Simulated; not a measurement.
# AlBH (quartet): trial inputs and their diagnosis at distance B1–Al2 = 2.370 Å

3 inputs are run for AlBH (quartet) as typed; the log has to tell whether the result can be used and what must change.

The runs use an electronic-structure code, Gaussian basis; the settings change from run to run.

16 further runs of the same task are left out: 1 for a known fault of the program, 10 that didn't finish, 5 set aside as unsound or not needed.

### 1 The geometry

The geometry derives from a PBE0/def2-TZVP stationary point (not a proven minimum). One bond is set to the value named and the two fragments are kept rigid.

3 atoms, charge 0, spin multiplicity 4.

Atoms are counted from 1 here; the program's logs count them from 0.

Bond lengths: B1–Al2 2.370 Å, Al2–H3 1.577 Å. Angles: B1–Al2–H3 180.0°.

### 2 Input 1

Contents of in.yaml:

```yaml
crystal:
  periodic: [false, false, false]
  atoms:
    - {symbol: B, position_ang: [0.000000, 0.000000, 2.105667]}
    - {symbol: Al, position_ang: [0.000000, 0.000000, -0.264333]}
    - {symbol: H, position_ang: [0.000000, 0.000000, -1.841333]}
basis:
  gaussian: {orbitals: 6-31G}
magnetization: {spin_polarized: false, initial_magnetization: 3}
correlation: {method: sc_nevpt2, electrons: outside_noble_gas, active_space: {window: {electrons: 5, orbitals: 5}, states: [{multiplicity: 4, weights: [1, 1]}], root: 5}}
accuracy: high
```

Command:

```bash
$ dft run in.yaml --threads 1 --pin off --events-out ev --progress --plain --max-ram 2393MiB
```

Standard output:

```text
Error: the active space averages no state 5, counted from zero
```

Run time: 0.03 s. Hardware: 1 thread of Arm Neoverse N1, shared host.

**Diagnosis.** The run was refused. The root asked for lies beyond the states averaged. Cure: average more states or name a lower root.

### 3 Input 2

Contents of in.yaml:

```yaml
crystal:
  periodic: [false, false, false]
  atoms:
    - {symbol: B, position_ang: [0.000000, 0.000000, 2.105667]}
    - {symbol: Al, position_ang: [0.000000, 0.000000, -0.264333]}
    - {symbol: H, position_ang: [0.000000, 0.000000, -1.841333]}
basis:
  gaussian: {orbitals: 6-31G}
magnetization: {spin_polarized: false, initial_magnetization: 3}
hamiltonian: {xc: r2scan}
correlation: {active_space: {window: {electrons: 5, orbitals: 5}}}
```

Same command.

Standard output:

```text
Error: invalid value for `correlation.active_space`: it starts from restricted Hartree–Fock orbitals; set hamiltonian.xc: hf without magnetization.spin_polarized
```

Run time: 0.03 s. Hardware: 1 thread of Arm Neoverse N1, shared host.

What is wrong: The run was refused. An active space is asked on a functional's orbitals. Fix: start from Hartree-Fock.

### 4 Input 3

Contents of in.yaml:

```yaml
crystal:
  periodic: [false, false, false]
  atoms:
    - {symbol: B, position_ang: [0.000000, 0.000000, 1.114319]}
    - {symbol: Al, position_ang: [0.000000, 0.000000, -0.139885]}
    - {symbol: H, position_ang: [0.000000, 0.000000, -0.974433]}
basis:
  gaussian: {orbitals: "6-31G*"}
magnetization: {spin_polarized: false, initial_magnetization: 3}
correlation: {method: fic_mrcisd_q, electrons: outside_noble_gas, active_space: {window: {electrons: 7, orbitals: 7}}}
accuracy: high
```

Same command.

Standard output, shortened:

```text
Functional definition: HF
  name "HF"
  cite "Fock, Z. Phys. 61, 126 (1930) doi:10.1007/BF01340294"
  parent pbe
[...]
638 factors; integrals over basis functions are off by at most 3.8e-9 eV
[...]
mean field -7240.92063725 eV, -266.0989253466 hartree, gradient 1.9e-8 eV, S^2 3.750000; 0 other end points of the search recorded, 0 dependent functions left out
reference -7240.92063725 eV, -266.0989253466 hartree; 11, 8 occupied and 25, 28 virtual orbitals, 638 factors
state -7241.53013454 eV, -266.1213239588 hartree
contracted CI cycle   1: correlation 0.00000000 eV, 0.0000000000 hartree, residual 1.14e1 eV
contracted CI cycle   2: correlation -2.39713143 eV, -0.0880929553 hartree, residual 2.41e0 eV
contracted CI cycle   3: correlation -2.51134323 eV, -0.0922901613 hartree, residual 6.13e-1 eV
contracted CI cycle   4: correlation -2.51979854 eV, -0.0926008885 hartree, residual 1.90e-1 eV
[...]
contracted CI cycle   6: correlation -2.52062483 eV, -0.0926312540 hartree, residual 1.93e-2 eV
contracted CI cycle   7: correlation -2.52063230 eV, -0.0926315284 hartree, residual 6.05e-3 eV
contracted CI cycle   8: correlation -2.52063296 eV, -0.0926315528 hartree, residual 1.85e-3 eV
contracted CI cycle   9: correlation -2.52063302 eV, -0.0926315551 hartree, residual 6.55e-4 eV
contracted CI cycle  10: correlation -2.52063303 eV, -0.0926315554 hartree, residual 2.38e-4 eV
contracted CI cycle  11: correlation -2.52063303 eV, -0.0926315554 hartree, residual 7.74e-5 eV
contracted CI cycle  12: correlation -2.52063303 eV, -0.0926315554 hartree, residual 2.38e-5 eV
contracted CI cycle  13: correlation -2.52063303 eV, -0.0926315554 hartree, residual 7.90e-6 eV
contracted CI cycle  14: correlation -2.52063303 eV, -0.0926315554 hartree, residual 2.68e-6 eV
state -7241.53013454 eV, -266.1213239588 hartree; corrected -7244.20903653 eV, -266.2197717914 hartree
Total energy: -7244.20903653 eV, -266.2197717914 hartree
```

Run time: 9.5 s. Hardware: 1 thread of Arm Neoverse N1, shared host.

Diagnosis: The run converged, which proves nothing about the input. The coordinates are scaled by the bohr-ångström factor. The shortest distance is 0.83 Å, against 1.58 Å in the geometry of step 1. Its energy belongs to another geometry. Cure: restore the coordinates in ångström.

### 5 How the runs ended

| input | level | ended | cause | time |
| --- | --- | --- | --- | --- |
| 1 | NEVPT2(5,5)/6-31G | refused | the root asked for lies beyond the states averaged | 0.03 s |
| 2 | CASSCF(5,5)/6-31G | refused | an active space is asked on a functional's orbitals | 0.03 s |
| 3 | MRCISD+Q(7,7)/6-31G* | converged | the coordinates are scaled by the bohr-ångström factor | 9.5 s |

2 refused, 1 converged. The input that converges on a wrong geometry or spin is the dangerous one: no error points at it, so geometry and ⟨S²⟩ have to be checked.
